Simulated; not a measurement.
With plane-wave PAW r²SCAN, CdSe in the zinc blende structure (F-43m) relaxes to a = 6.133 Å. Se has 4 nearest neighbours from 2.66 Å (tetrahedral); Cd has 4 nearest neighbours from 2.66 Å (tetrahedral). Its formation energy from the elements is -0.76 eV/atom, with no fitted shifts.

The Kohn–Sham gap is 1.04 eV (direct). The valence maximum lies at Γ and the conduction minimum at Γ. HSE06 on the same cell gives 1.49 eV. Gap from r²SCAN with spin–orbit coupling: 0.92 eV. The electron mass is 0.093 mₑ (isotropic).

The bulk modulus is 51.5 GPa. Bader charges are Se -0.82, Cd +0.82 e.

Measured, for comparison: gap (eV) 1.77 [0 K or low temperature; as given in arXiv:1206.3780] against 1.04 (0.92 with spin–orbit coupling); HSE06 1.49; a (Å) 6.077 [room temperature; as given in arXiv:1206.3780] against 6.133. The calculation is for a static lattice.

Symmetry was held in the r²SCAN relaxation. The references are the lowest solids computed at this level, not always the standard phases. Spin–orbit coupling is left out wherever it is not named.

Potentials: the later of the program's two PAW sets.
